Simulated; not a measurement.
# C₄H₄F₂: a spread of methods and bases, part 2 of 2

Gaussian basis; the settings change from run to run.

### 9 SVWN5/ANO-RCC-VTZP

Set apart from the defaults: charge +1, multiplicity 2, the search for lower states set to full.

in.yaml reads:

```yaml
crystal:
  periodic: [false, false, false]
  atoms:
    - {symbol: C, position_ang: [-0.063420, -1.782438, 0.512548]}
    - {symbol: C, position_ang: [0.396120, -0.569392, 0.248623]}
    - {symbol: F, position_ang: [1.688201, -0.270776, 0.429139]}
    - {symbol: C, position_ang: [-0.379617, 0.559261, -0.247599]}
    - {symbol: C, position_ang: [0.080033, 1.772186, -0.511886]}
    - {symbol: F, position_ang: [-1.671796, 0.260790, -0.427625]}
    - {symbol: H, position_ang: [0.599016, -2.554260, 0.879052]}
    - {symbol: H, position_ang: [-1.109016, -2.003243, 0.359943]}
    - {symbol: H, position_ang: [-0.582244, 2.543910, -0.878880]}
    - {symbol: H, position_ang: [1.125822, 1.992661, -0.360117]}
basis:
  gaussian: {orbitals: ANO-RCC-VTZP}
total_charge: 1
magnetization: {spin_polarized: true, initial_magnetization: 1}
hamiltonian: {xc: {name: SVWN5}}
scf: {lower_state_search: full}
output: {forces: true}
```

Launch:

```sh
dft run in.yaml --threads 4 --pin off --events-out ev --progress --plain --max-ram 10444MiB
```

The program printed:

```text
Functional definition: SVWN5
  name "SVWN5"
  cite "Dirac, Proc. Camb. Phil. Soc. 26, 376 (1930) doi:10.1017/S0305004100016108"
  cite "Slater, Phys. Rev. 81, 385 (1951) doi:10.1103/PhysRev.81.385"
  cite "Vosko, Wilk & Nusair, Can. J. Phys. 58, 1200 (1980) doi:10.1139/p80-159"
  exchange = slater_x
  correlation = vwn5_c
1498 factors; their error is unknown
mean field evaluation 1: about -9562.5232 eV, gradient 5.3e1 eV
mean field evaluation 2: about -9559.6828 eV, gradient 6.1e1 eV
mean field evaluation 4: about -9573.5648 eV, gradient 5.4e0 eV
mean field evaluation 8: about -9573.6311 eV, gradient 1.8e-1 eV
mean field evaluation 16: about -9573.6312 eV, gradient 9.4e-5 eV
mean field evaluation 32: about -9572.8331 eV, gradient 1.2e1 eV
mean field evaluation 64: about -9573.6312 eV, gradient 5.5e-4 eV
mean field evaluation 96: about -9568.9288 eV, gradient 3.4e1 eV
mean field evaluation 128: about -9573.6312 eV, gradient 1.1e-2 eV
mean field evaluation 160: about -9523.9618 eV, gradient 9.4e1 eV
mean field -9573.63118134 eV, -351.8244566739 hartree, gradient 4.2e-5 eV, S^2 0.754525; 8 other end points of the search recorded, 0 dependent functions left out
the calculation of the forces begins
reference -9573.63123740 eV, -351.8244587340 hartree; 23, 22 occupied and 213, 214 virtual orbitals, 1498 factors
Total energy: -9573.63123740 eV, -351.8244587340 hartree
Relativity: scalar
Atom 0 at    -0.063420    -1.782438     0.512548 Å, force    -0.526924    -1.359768     0.291754 eV/Å
Atom 1 at     0.396120    -0.569392     0.248623 Å, force     1.869868     3.215392    -0.563754 eV/Å
Atom 2 at     1.688201    -0.270776     0.429139 Å, force    -1.291722    -0.476592    -0.127734 eV/Å
Atom 3 at    -0.379617     0.559261    -0.247599 Å, force    -1.870425    -3.214672     0.566361 eV/Å
Atom 4 at     0.080033     1.772186    -0.511886 Å, force     0.527831     1.358659    -0.295304 eV/Å
Atom 5 at    -1.671796     0.260790    -0.427625 Å, force     1.291867     0.476349     0.126747 eV/Å
Atom 6 at     0.599016    -2.554260     0.879052 Å, force     0.297925    -0.346038     0.165189 eV/Å
Atom 7 at    -1.109016    -2.003243     0.359943 Å, force    -0.508817    -0.127178    -0.067615 eV/Å
Atom 8 at    -0.582244     2.543910    -0.878880 Å, force    -0.298181     0.346326    -0.164147 eV/Å
Atom 9 at     1.125822     1.992661    -0.360117 Å, force     0.508578     0.127521     0.068504 eV/Å
Dipole moment:     0.000078    -0.000111    -0.000351 e Å
```

Wall time 14 s (4 threads of Intel Xeon Platinum 8488C, shared host); peak memory 0.97 GiB.

Largest force 3.762 eV/Å, ⟨S²⟩ 0.755.

### 10 r2SCAN50/def2-TZVPP

Set apart from the defaults: unrestricted orbitals, the search for lower states set to light.

Changes to in.yaml since step 9:

```diff
@@ -14,7 +14,5 @@
 basis:
-  gaussian: {orbitals: ANO-RCC-VTZP}
-total_charge: 1
-magnetization: {spin_polarized: true, initial_magnetization: 1}
-hamiltonian: {xc: {name: SVWN5}}
-scf: {lower_state_search: full}
-output: {forces: true}
+  gaussian: {orbitals: def2-TZVPP}
+magnetization: {spin_polarized: true, initial_magnetization: 0}
+hamiltonian: {xc: {name: r2SCAN50}}
+scf: {lower_state_search: light}
```

Launched as before.

The program printed:

```text
Functional definition: r2SCAN50
  name "r2SCAN50"
  cite "Bursch, Neugebauer, Ehlert & Grimme, J. Chem. Phys. 156, 134105 (2022) doi:10.1063/5.0086040"
  cite "Furness, Kaplan, Ning, Perdew & Sun, J. Phys. Chem. Lett. 11, 8208 (2020) doi:10.1021/acs.jpclett.0c02405"
  cite "Furness, Kaplan, Ning, Perdew & Sun, J. Phys. Chem. Lett. 11, 9248 (2020) doi:10.1021/acs.jpclett.0c03077"
  parent r2scan
  parameter a = 0.5
  parameter k0 = 0.174
  parameter k1 = 0.065
  parameter a1 = 4.9479
  exchange = (1 - a)*r2scan_x(k0 = k0, k1 = k1, a1 = a1) + a*exact_x
  correlation = r2scan_c
1470 factors; their error is unknown
mean field evaluation 1: about -9638.2088 eV, gradient 3.2e1 eV
mean field evaluation 2: about -9640.1119 eV, gradient 2.3e1 eV
mean field evaluation 4: about -9642.3195 eV, gradient 1.4e0 eV
mean field evaluation 8: about -9642.3337 eV, gradient 3.0e-2 eV
mean field evaluation 16: about -9642.4129 eV, gradient 7.5e-5 eV
mean field -9642.41294951 eV, -354.3521400321 hartree, gradient 3.3e-5 eV, S^2 0.000000; 1 other end points of the search recorded, 0 dependent functions left out
reference -9642.41295640 eV, -354.3521402853 hartree; 23, 23 occupied and 219, 219 virtual orbitals, 1470 factors
Total energy: -9642.41295640 eV, -354.3521402853 hartree
```

Run time: 11 s. Hardware: 4 threads of Intel Xeon Platinum 8488C, shared host; peak memory 1.2 GiB.

⟨S²⟩ 0.000.

### 11 The runs in one table

```csv
level,charge,multiplicity,geometry,functions,energy (eV),time
B97/6-31G*,0,1,relaxed,98,-9642.060,1.8 s
revPBE/6-31G*,0,1,relaxed,98,-9642.903,0.5 s
r2SCAN/def2-mTZVP,0,1,shaken,126,-9644.019,1.2 s
wB97X/aug-pcseg-2,0,3,relaxed,368,-9643.498,73 s
RPBE/aug-cc-pVDZ,0,1,relaxed,174,-9646.480,0.6 s
BLYP/def2-mTZVPP,0,1,relaxed,144,-9647.549,0.85 s
BHLYP/pcseg-2,0,1,shaken,236,-9643.223,1.6 s
SVWN5/ANO-RCC-VTZP,1,2,relaxed,236,-9573.631,14 s
r2SCAN50/def2-TZVPP,0,1,relaxed,242,-9642.413,11 s
```

### 12 Results

The summary covers parts 1 to 2.

| quantity | value |
| --- | --- |
| runs | 9 |
| quickest | revPBE/6-31G*, 0.5 s |
| slowest | wB97X/aug-pcseg-2, 73 s |
| spread of total energies, same state and geometry | 5.5 eV |
| dipole, same state and geometry | 0.00 to 0.00 D |

What this shows: wB97X/aug-pcseg-2 took 145 times as long as revPBE/6-31G*. The jobs differ in tasks and options as well as level. Total energies at one charge and spin differ by 5 eV between levels, so only differences within one level mean anything. At the PBE0-D4/def2-TZVP geometry and in the same state, runs without warnings or point charges leave forces up to 1.33 eV/Å (BLYP/def2-mTZVPP), against 3.3 eV/Å where the atoms were moved.
